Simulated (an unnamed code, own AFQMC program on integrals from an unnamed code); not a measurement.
**C2 (singlet): AFQMC on the coupled-cluster ladder, cc-pVTZ**

How near does AFQMC come to the top of the ladder for C2 (singlet)?

Method: cc-pVTZ, frozen cores; program: unnamed code, Gaussian basis, and an in-house AFQMC program on its integrals; all values are calculated.

Plan: CCSD(T) on RHF; PBE (unrestricted); CCSDT(Q) on RHF; CCSD(T) on RHF; r2SCAN (unrestricted); PBE0 (unrestricted); CCSD(T) on RHF; B3LYP (unrestricted); wB97M-V (unrestricted); B2PLYP (unrestricted); Phaseless AFQMC, CISD trial on RHF; UHF.

7 further runs of the same task are left out: 4 for a known fault of the program, 3 that didn't finish.

### Step 1. What is computed

The geometry is a PBE0/def2-TZVP stationary point (not a proven minimum) of the parent state, kept for this charge and spin.

2 atoms, charge 0, spin multiplicity 1.

Atoms are counted from 1 here; the program's logs count them from 0.

Bond lengths: C1–C2 1.301 Å.

### Step 2. CCSD(T) on RHF

Input file in.yaml:

```yaml
crystal:
  periodic: [false, false, false]
  atoms:
    - {symbol: C, position_ang: [0.000000, 0.000000, 0.000000]}
    - {symbol: C, position_ang: [0.000000, 0.000000, 1.301443]}
basis:
  gaussian: {orbitals: cc-pVTZ}
magnetization: {spin_polarized: false}
correlation: {method: ccsd_t, electrons: outside_noble_gas, hamiltonian_folder: ham}
```

The run is started by

```bash
$ dft run in.yaml --threads 1 --pin off --events-out ev --progress --plain --max-ram 16896MiB --backend cuda --devices 0, --max-vram 18GiB
```

Standard output:

```text
Functional definition: HF
  name "HF"
  cite "Fock, Z. Phys. 61, 126 (1930) doi:10.1007/BF01340294"
  parent pbe
  exchange = exact_x
  correlation = 0
359 factors; integrals over basis functions are off by at most 8.0e-4 eV
mean field evaluation 1: about -2051.4723 eV, gradient 7.7e0 eV
mean field evaluation 2: about -2051.4789 eV, gradient 7.7e0 eV
mean field evaluation 4: about -2051.6477 eV, gradient 4.3e-1 eV
mean field evaluation 8: about -2051.6486 eV, gradient 1.0e-4 eV
mean field evaluation 16: about -2053.0877 eV, gradient 4.5e-1 eV
mean field evaluation 32: about -2051.6486 eV, gradient 1.7e-3 eV
mean field evaluation 64: about -2052.4458 eV, gradient 7.7e0 eV
mean field evaluation 96: about -2053.1079 eV, gradient 3.9e-1 eV
mean field -2053.10301558 eV, -75.4501441792 hartree, gradient 9.2e-7 eV, S^2 0.000000; 9 other end points of the search recorded, 0 dependent functions left out; unrestricted orbitals would lower it
mean field evaluation 128: about -2053.3926 eV, gradient 4.1e0 eV
determinant -2053.10301558 eV, -75.4501441792 hartree, with singles and doubles -2060.11465965 eV, -75.7078173463 hartree
determinant -2051.64857577 eV, -75.3966945021 hartree, with singles and doubles -2061.31095310 eV, -75.7517803196 hartree
determinant -2053.10301558 eV, -75.4501441792 hartree, with singles and doubles -2060.00424991 eV, -75.7037598632 hartree
determinant -2051.64857577 eV, -75.3966945021 hartree, with singles and doubles -2061.15229653 eV, -75.7459497984 hartree
unrestricted determinant -2054.71531772 eV, -75.5093951902 hartree, S^2 1.2248
2 core orbitals not correlated: weight in the atoms' cores, before any rotation towards them, 1.000 or more for the frozen orbitals, at most 0.000 for the correlated occupied ones
reference -2051.64857577 eV, -75.3966945021 hartree; 4, 4 occupied and 54, 54 virtual orbitals, 359 factors
second order -9.74133166 eV of doubles, -0.00000000 eV of singles
cycle   1  -9.49676148 eV  change    7.0e-3 eV  update   9.0e-4
cycle   2  -9.49983001 eV  change   -3.1e-3 eV  update   4.3e-4
cycle   3  -9.49854609 eV  change    1.3e-3 eV  update   2.4e-4
cycle   4  -9.49852862 eV  change    1.7e-5 eV  update   9.9e-5
cycle   5  -9.49869603 eV  change   -1.7e-4 eV  update   5.9e-5
cycle   6  -9.49876603 eV  change   -7.0e-5 eV  update   2.3e-5
cycle   7  -9.49873838 eV  change    2.8e-5 eV  update   8.1e-6
cycle   8  -9.49872644 eV  change    1.2e-5 eV  update   2.4e-6
cycle   9  -9.49871793 eV  change    8.5e-6 eV  update   1.3e-6
cycle  10  -9.49871554 eV  change    2.4e-6 eV  update   4.8e-7
perturbative correction -0.93067243 eV, -0.0342015811 hartree
WARN: the results are in doubt because among natural orbitals full CI differs from the method by -0.093 eV
Total energy: -2062.07796374 eV, -75.7799674409 hartree
In doubt: among natural orbitals full CI differs from the method by -0.093 eV
```

It took 3.2 s on 1 × NVIDIA H100 80GB HBM3 with 1 thread of AMD EPYC 7R13 (Zen 3), shared host; peak host memory 1.6 GiB.

From the report: correlation -10.4294 eV; T1 0.040; largest double amplitude 0.27. The program marks this result as in doubt; its last lines say why.

This run also writes the integrals to the folder ham.

### Step 3. PBE (unrestricted)

Input file in.yaml:

```yaml
crystal:
  periodic: [false, false, false]
  atoms:
    - {symbol: C, position_ang: [0.000000, 0.000000, 0.000000]}
    - {symbol: C, position_ang: [0.000000, 0.000000, 1.301443]}
basis:
  gaussian: {orbitals: cc-pVTZ}
magnetization: {spin_polarized: true, initial_magnetization: 0}
hamiltonian: {xc: {name: PBE}}
output: {orbitals: {seedname: orbitals}}
```

The run is started by

```bash
$ dft run in.yaml --threads 1 --pin off --events-out ev --progress --plain --max-ram 5632MiB --backend cpu
```

Standard output:

```text
Functional definition: PBE
  name "PBE"
  cite "Perdew, Burke & Ernzerhof, Phys. Rev. Lett. 77, 3865 (1996) doi:10.1103/PhysRevLett.77.3865"
  parent pbe
  parameter kappa = 0.804
  parameter beta = 0.06672455060314922
  exchange = pbe_x(kappa = kappa, mu = beta*pi^2/3)
  correlation = pbe_c(beta = beta)
328 factors; their error is unknown
mean field evaluation 1: about -2060.7999 eV, gradient 2.1e1 eV
mean field evaluation 2: about -2058.7965 eV, gradient 2.3e1 eV
mean field evaluation 4: about -2060.9417 eV, gradient 1.0e1 eV
mean field evaluation 8: about -2060.8985 eV, gradient 1.0e1 eV
mean field evaluation 16: about -2063.0887 eV, gradient 3.8e-4 eV
mean field evaluation 32: about -2063.6976 eV, gradient 1.5e-5 eV
mean field evaluation 64: about -2063.2976 eV, gradient 7.4e-1 eV
mean field evaluation 96: about -2062.5278 eV, gradient 4.4e-5 eV
mean field evaluation 128: about -2062.5278 eV, gradient 2.4e-6 eV
mean field evaluation 160: about -2063.4720 eV, gradient 9.6e-1 eV
mean field -2063.69757772 eV, -75.8394871567 hartree, gradient 8.4e-6 eV, S^2 0.936061; 18 other end points of the search recorded, 0 dependent functions left out
reference -2063.69760388 eV, -75.8394881182 hartree; 6, 6 occupied and 54, 54 virtual orbitals, 328 factors
Total energy: -2063.69760388 eV, -75.8394881182 hartree
```

Run time: 3.3 s. Hardware: 1 thread of AMD EPYC 7R13 (Zen 3), shared host; peak memory 1.6 GiB.

From the report: ⟨S²⟩ of the determinant 0.936 (pure singlet: 0.00). The determinant is far from a pure spin state, so its energy mixes those of several spin states (harmless only where they are near-degenerate, as at dissociation).

### Step 4. CCSDT(Q) on RHF

Input file in.yaml:

```yaml
crystal:
  periodic: [false, false, false]
  atoms:
    - {symbol: C, position_ang: [0.000000, 0.000000, 0.000000]}
    - {symbol: C, position_ang: [0.000000, 0.000000, 1.301443]}
basis:
  gaussian: {orbitals: cc-pVTZ}
magnetization: {spin_polarized: false}
correlation: {method: ccsdt_q, electrons: outside_noble_gas}
```

The run is started by

```bash
$ dft run in.yaml --threads 1 --pin off --events-out ev --progress --plain --max-ram 16896MiB --backend cuda --devices 0, --max-vram 18GiB
```

Standard output:

```text
Functional definition: HF
  name "HF"
  cite "Fock, Z. Phys. 61, 126 (1930) doi:10.1007/BF01340294"
  parent pbe
  exchange = exact_x
  correlation = 0
709 factors; integrals over basis functions are off by at most 1.5e-7 eV
mean field evaluation 1: about -2051.4718 eV, gradient 7.7e0 eV
mean field evaluation 2: about -2051.4790 eV, gradient 7.7e0 eV
mean field evaluation 4: about -2051.6476 eV, gradient 4.3e-1 eV
mean field evaluation 8: about -2051.6486 eV, gradient 1.1e-4 eV
mean field evaluation 16: about -2053.0222 eV, gradient 2.8e0 eV
mean field evaluation 32: about -2053.1024 eV, gradient 2.4e-1 eV
mean field evaluation 64: about -2053.1030 eV, gradient 2.2e-3 eV
mean field evaluation 96: about -2051.6537 eV, gradient 2.4e-1 eV
mean field evaluation 128: about -2053.1030 eV, gradient 4.1e-4 eV
mean field -2053.10301872 eV, -75.4501442948 hartree, gradient 1.1e-6 eV, S^2 0.000000; 10 other end points of the search recorded, 0 dependent functions left out; unrestricted orbitals would lower it
determinant -2053.10301872 eV, -75.4501442948 hartree, with singles and doubles -2060.11469163 eV, -75.7078185216 hartree
determinant -2051.64858151 eV, -75.3966947130 hartree, with singles and doubles -2061.31098177 eV, -75.7517813734 hartree
determinant -2053.10301872 eV, -75.4501442948 hartree, with singles and doubles -2060.00426541 eV, -75.7037604328 hartree
determinant -2051.64858151 eV, -75.3966947130 hartree, with singles and doubles -2061.15231292 eV, -75.7459504005 hartree
unrestricted determinant -2054.71532522 eV, -75.5093954658 hartree, S^2 1.2248
2 core orbitals not correlated: weight in the atoms' cores, before any rotation towards them, 1.000 or more for the frozen orbitals, at most 0.000 for the correlated occupied ones
reference -2051.64858151 eV, -75.3966947130 hartree; 4, 4 occupied and 54, 54 virtual orbitals, 709 factors
second order -9.74135719 eV of doubles, -0.00000000 eV of singles
cycle   1  -8.19715461 eV  change     1.5e0 eV  update   2.2e-1
cycle   2  -9.41855832 eV  change    -1.2e0 eV  update   1.7e-1
cycle   3  -10.27081161 eV  change   -8.5e-1 eV  update   5.7e-2
cycle   4  -10.26838543 eV  change    2.4e-3 eV  update   2.5e-2
cycle   5  -10.33586823 eV  change   -6.7e-2 eV  update   1.5e-2
cycle   6  -10.36529354 eV  change   -2.9e-2 eV  update   3.7e-3
cycle   7  -10.36387709 eV  change    1.4e-3 eV  update   2.0e-3
cycle   8  -10.36893952 eV  change   -5.1e-3 eV  update   1.3e-3
cycle   9  -10.36845361 eV  change    4.9e-4 eV  update   9.6e-4
cycle  10  -10.37042973 eV  change   -2.0e-3 eV  update   6.0e-4
cycle  11  -10.37089644 eV  change   -4.7e-4 eV  update   1.8e-4
cycle  12  -10.37095981 eV  change   -6.3e-5 eV  update   5.9e-5
cycle  13  -10.37102302 eV  change   -6.3e-5 eV  update   2.5e-5
cycle  14  -10.37102816 eV  change   -5.1e-6 eV  update   7.1e-6
cycle  15  -10.37101566 eV  change    1.2e-5 eV  update   2.4e-6
cycle  16  -10.37101030 eV  change    5.4e-6 eV  update   1.1e-6
cycle  17  -10.37100894 eV  change    1.4e-6 eV  update   3.9e-7
cycle  18  -10.37100793 eV  change    1.0e-6 eV  update   2.0e-7
cycle  19  -10.37100752 eV  change    4.1e-7 eV  update   1.2e-7
perturbative correction -0.15337241 eV, -0.0056363320 hartree
Total energy: -2062.17296143 eV, -75.7834585415 hartree
```

It took 3.4 s on 1 × NVIDIA H100 80GB HBM3 with 1 thread of AMD EPYC 7R13 (Zen 3), shared host; peak host memory 1.6 GiB.

From the report: correlation -10.5244 eV; T1 0.040; largest double amplitude 0.34.

### Step 5. CCSD(T) on RHF

in.yaml, as its differences from that of step 4:

```diff
@@ -6,4 +6,4 @@
 basis:
-  gaussian: {orbitals: cc-pVTZ}
+  gaussian: {orbitals: def2-TZVPP}
 magnetization: {spin_polarized: false}
-correlation: {method: ccsdt_q, electrons: outside_noble_gas}
+correlation: {method: ccsd_t, electrons: outside_noble_gas}
```

Same command.

Standard output:

```text
Functional definition: HF
  name "HF"
  cite "Fock, Z. Phys. 61, 126 (1930) doi:10.1007/BF01340294"
  parent pbe
  exchange = exact_x
  correlation = 0
395 factors; integrals over basis functions are off by at most 7.9e-4 eV
mean field evaluation 1: about -2051.5158 eV, gradient 7.6e0 eV
mean field evaluation 2: about -2051.5240 eV, gradient 7.6e0 eV
mean field evaluation 4: about -2051.7006 eV, gradient 4.9e-1 eV
mean field evaluation 8: about -2051.7018 eV, gradient 1.4e-4 eV
mean field evaluation 16: about -2053.1645 eV, gradient 4.5e-1 eV
mean field evaluation 32: about -2051.7018 eV, gradient 1.3e-3 eV
mean field evaluation 64: about -2053.0260 eV, gradient 1.6e0 eV
mean field evaluation 96: about -2051.7018 eV, gradient 2.1e-3 eV
mean field -2053.17838437 eV, -75.4529139313 hartree, gradient 4.4e-7 eV, S^2 0.000000; 9 other end points of the search recorded, 0 dependent functions left out; unrestricted orbitals would lower it
mean field evaluation 128: about -2053.4967 eV, gradient 4.4e0 eV
determinant -2053.17838437 eV, -75.4529139313 hartree, with singles and doubles -2060.16482782 eV, -75.7096609926 hartree
determinant -2051.70179599 eV, -75.3986503090 hartree, with singles and doubles -2061.34214488 eV, -75.7529265965 hartree
determinant -2053.17838437 eV, -75.4529139313 hartree, with singles and doubles -2060.05354185 eV, -75.7055713086 hartree
determinant -2051.70179599 eV, -75.3986503090 hartree, with singles and doubles -2061.18952776 eV, -75.7473180208 hartree
unrestricted determinant -2054.77690050 eV, -75.5116583156 hartree, S^2 1.2244
2 core orbitals not correlated: weight in the atoms' cores, before any rotation towards them, 1.000 or more for the frozen orbitals, at most 0.000 for the correlated occupied ones
reference -2051.70179599 eV, -75.3986503090 hartree; 4, 4 occupied and 56, 56 virtual orbitals, 395 factors
second order -9.71391291 eV of doubles, -0.00000000 eV of singles
cycle   1  -9.48126989 eV  change    6.5e-3 eV  update   8.9e-4
cycle   2  -9.48425061 eV  change   -3.0e-3 eV  update   4.3e-4
cycle   3  -9.48298809 eV  change    1.3e-3 eV  update   2.4e-4
cycle   4  -9.48301547 eV  change   -2.7e-5 eV  update   9.6e-5
cycle   5  -9.48320138 eV  change   -1.9e-4 eV  update   5.8e-5
cycle   6  -9.48327856 eV  change   -7.7e-5 eV  update   2.3e-5
cycle   7  -9.48325027 eV  change    2.8e-5 eV  update   8.5e-6
cycle   8  -9.48323708 eV  change    1.3e-5 eV  update   2.8e-6
cycle   9  -9.48322850 eV  change    8.6e-6 eV  update   1.4e-6
cycle  10  -9.48322575 eV  change    2.7e-6 eV  update   5.2e-7
perturbative correction -0.92882634 eV, -0.0341337383 hartree
WARN: the results are in doubt because among natural orbitals full CI differs from the method by -0.092 eV
Total energy: -2062.11384808 eV, -75.7812861658 hartree
In doubt: among natural orbitals full CI differs from the method by -0.092 eV
```

It took 2.6 s on 1 × NVIDIA H100 80GB HBM3 with 1 thread of AMD EPYC 7R13 (Zen 3), shared host; peak host memory 1.6 GiB.

From the report: correlation -10.4121 eV; T1 0.041; largest double amplitude 0.26. The program marks this result as in doubt; its last lines say why.

### Step 6. r2SCAN (unrestricted)

Input file in.yaml:

```yaml
crystal:
  periodic: [false, false, false]
  atoms:
    - {symbol: C, position_ang: [0.000000, 0.000000, 0.000000]}
    - {symbol: C, position_ang: [0.000000, 0.000000, 1.301443]}
basis:
  gaussian: {orbitals: cc-pVTZ}
magnetization: {spin_polarized: true, initial_magnetization: 0}
hamiltonian: {xc: {name: r2SCAN}}
```

The run is started by

```bash
$ dft run in.yaml --threads 1 --pin off --events-out ev --progress --plain --max-ram 5632MiB --backend cpu
```

Standard output:

```text
Functional definition: r2SCAN
  name "r2SCAN"
  cite "Furness, Kaplan, Ning, Perdew & Sun, J. Phys. Chem. Lett. 11, 8208 (2020) doi:10.1021/acs.jpclett.0c02405"
  cite "Furness, Kaplan, Ning, Perdew & Sun, J. Phys. Chem. Lett. 11, 9248 (2020) doi:10.1021/acs.jpclett.0c03077"
  parent r2scan
  parameter k0 = 0.174
  parameter k1 = 0.065
  parameter a1 = 4.9479
  exchange = r2scan_x(k0 = k0, k1 = k1, a1 = a1)
  correlation = r2scan_c
328 factors; their error is unknown
mean field evaluation 1: about -2062.4133 eV, gradient 1.8e1 eV
mean field evaluation 2: about -2061.1828 eV, gradient 1.9e1 eV
mean field evaluation 4: about -2064.1431 eV, gradient 1.0e0 eV
mean field evaluation 8: about -2064.1448 eV, gradient 6.0e-2 eV
mean field evaluation 16: about -2064.1504 eV, gradient 6.9e0 eV
mean field evaluation 32: about -2065.1699 eV, gradient 2.3e-6 eV
mean field evaluation 64: about -2065.0551 eV, gradient 1.1e-1 eV
mean field evaluation 96: about -2065.0576 eV, gradient 1.5e-1 eV
mean field evaluation 128: about -2064.3191 eV, gradient 8.4e-1 eV
mean field evaluation 160: about -2065.1361 eV, gradient 1.7e0 eV
mean field -2065.16994064 eV, -75.8935954962 hartree, gradient 2.3e-6 eV, S^2 1.056061; 16 other end points of the search recorded, 0 dependent functions left out
reference -2065.16994728 eV, -75.8935957399 hartree; 6, 6 occupied and 54, 54 virtual orbitals, 328 factors
Total energy: -2065.16994728 eV, -75.8935957399 hartree
```

Run time: 7 s. Hardware: 1 thread of AMD EPYC 7R13 (Zen 3), shared host; peak memory 1.6 GiB.

From the report: ⟨S²⟩ of the determinant 1.056 (pure singlet: 0.00). The determinant is far from a pure spin state, so its energy mixes those of several spin states (harmless only where they are near-degenerate, as at dissociation).

### Step 7. PBE0 (unrestricted)

in.yaml, as its differences from that of step 6:

```diff
@@ -8,2 +8,3 @@
 magnetization: {spin_polarized: true, initial_magnetization: 0}
-hamiltonian: {xc: {name: r2SCAN}}
+hamiltonian: {xc: {name: PBE0}}
+output: {orbitals: {seedname: orbitals}}
```

Same command.

Standard output:

```text
Functional definition: PBE0
  name "PBE0"
  cite "Adamo & Barone, J. Chem. Phys. 110, 6158 (1999) doi:10.1063/1.478522"
  cite "Perdew, Burke & Ernzerhof, Phys. Rev. Lett. 77, 3865 (1996) doi:10.1103/PhysRevLett.77.3865"
  parent pbe
  parameter a = 0.25
  parameter kappa = 0.804
  parameter beta = 0.06672455060314922
  exchange = (1 - a)*pbe_x(kappa = kappa, mu = beta*pi^2/3) + a*exact_x
  correlation = pbe_c(beta = beta)
346 factors; their error is unknown
mean field evaluation 1: about -2061.5051 eV, gradient 1.5e1 eV
mean field evaluation 2: about -2061.9286 eV, gradient 1.1e1 eV
mean field evaluation 4: about -2062.5386 eV, gradient 6.0e-2 eV
mean field evaluation 8: about -2062.5383 eV, gradient 5.5e-3 eV
mean field evaluation 16: about -2062.7348 eV, gradient 1.4e0 eV
mean field evaluation 32: about -2063.0694 eV, gradient 1.7e0 eV
mean field evaluation 64: about -2063.3628 eV, gradient 3.6e0 eV
mean field -2063.59298571 eV, -75.8356434713 hartree, gradient 9.0e-6 eV, S^2 1.055744; 8 other end points of the search recorded, 0 dependent functions left out
reference -2063.59300523 eV, -75.8356441885 hartree; 6, 6 occupied and 54, 54 virtual orbitals, 346 factors
Total energy: -2063.59300523 eV, -75.8356441885 hartree
```

Run time: 2 s. Hardware: 1 thread of AMD EPYC 7R13 (Zen 3), shared host; peak memory 1.6 GiB.

From the report: ⟨S²⟩ of the determinant 1.056 (pure singlet: 0.00). The determinant is far from a pure spin state, so its energy mixes those of several spin states (harmless only where they are near-degenerate, as at dissociation).

### Step 8. CCSD(T) on RHF

Input file in.yaml:

```yaml
crystal:
  periodic: [false, false, false]
  atoms:
    - {symbol: C, position_ang: [0.000000, 0.000000, 0.000000]}
    - {symbol: C, position_ang: [0.000000, 0.000000, 1.301443]}
basis:
  gaussian: {orbitals: "def2-QZVPP.json"}
magnetization: {spin_polarized: false}
correlation: {method: ccsd_t, electrons: outside_noble_gas}
```

The run is started by

```bash
$ dft run in.yaml --threads 1 --pin off --events-out ev --progress --plain --max-ram 16896MiB --backend cuda --devices 0, --max-vram 18GiB
```

Standard output:

```text
Functional definition: HF
  name "HF"
  cite "Fock, Z. Phys. 61, 126 (1930) doi:10.1007/BF01340294"
  parent pbe
  exchange = exact_x
  correlation = 0
700 factors; integrals over basis functions are off by at most 9.1e-4 eV
mean field evaluation 1: about -2051.5747 eV, gradient 8.5e0 eV
mean field evaluation 2: about -2051.5767 eV, gradient 8.5e0 eV
mean field evaluation 4: about -2051.7725 eV, gradient 6.0e-1 eV
mean field evaluation 8: about -2051.7741 eV, gradient 8.0e-5 eV
mean field evaluation 16: about -2053.2361 eV, gradient 4.0e-1 eV
mean field evaluation 32: about -2051.7741 eV, gradient 1.7e-3 eV
mean field evaluation 64: about -2053.2501 eV, gradient 2.4e-1 eV
mean field evaluation 96: about -2053.2536 eV, gradient 3.7e-1 eV
mean field -2053.25225148 eV, -75.4556284977 hartree, gradient 2.0e-6 eV, S^2 0.000000; 9 other end points of the search recorded, 0 dependent functions left out; unrestricted orbitals would lower it
mean field evaluation 128: about -2054.8063 eV, gradient 1.4e0 eV
determinant -2053.25225148 eV, -75.4556284977 hartree, with singles and doubles -2060.68402255 eV, -75.7287410469 hartree
determinant -2051.77408083 eV, -75.4013067280 hartree, with singles and doubles -2061.84448200 eV, -75.7713871450 hartree
determinant -2053.25225148 eV, -75.4556284977 hartree, with singles and doubles -2060.47563766 eV, -75.7210830436 hartree
determinant -2051.77408083 eV, -75.4013067280 hartree, with singles and doubles -2061.57333419 eV, -75.7614226469 hartree
unrestricted determinant -2054.85647830 eV, -75.5145827457 hartree, S^2 1.2256
2 core orbitals not correlated: weight in the atoms' cores, before any rotation towards them, 1.000 or more for the frozen orbitals, at most 0.000 for the correlated occupied ones
reference -2051.77408083 eV, -75.4013067280 hartree; 4, 4 occupied and 108, 108 virtual orbitals, 700 factors
second order -10.15665261 eV of doubles, -0.00000000 eV of singles
cycle   1  -9.79139784 eV  change    7.9e-3 eV  update   9.6e-4
cycle   2  -9.79472024 eV  change   -3.3e-3 eV  update   4.5e-4
cycle   3  -9.79331242 eV  change    1.4e-3 eV  update   2.4e-4
cycle   4  -9.79326340 eV  change    4.9e-5 eV  update   8.0e-5
cycle   5  -9.79335937 eV  change   -9.6e-5 eV  update   5.1e-5
cycle   6  -9.79342565 eV  change   -6.6e-5 eV  update   2.1e-5
cycle   7  -9.79340969 eV  change    1.6e-5 eV  update   7.7e-6
cycle   8  -9.79340094 eV  change    8.8e-6 eV  update   2.0e-6
cycle   9  -9.79339605 eV  change    4.9e-6 eV  update   9.8e-7
perturbative correction -0.97342920 eV, -0.0357728631 hartree
WARN: the results are in doubt because among natural orbitals full CI differs from the method by -0.092 eV
Total energy: -2062.54090608 eV, -75.7969802579 hartree
In doubt: among natural orbitals full CI differs from the method by -0.092 eV
```

Run time: 4.2 s. Hardware: 1 × NVIDIA H100 80GB HBM3 with 1 thread of AMD EPYC 7R13 (Zen 3), shared host; peak host memory 1.6 GiB.

From the report: correlation -10.7668 eV; T1 0.041; largest double amplitude 0.26. The program marks this result as in doubt; its last lines say why.

(Part 1 of 2 ends here.)
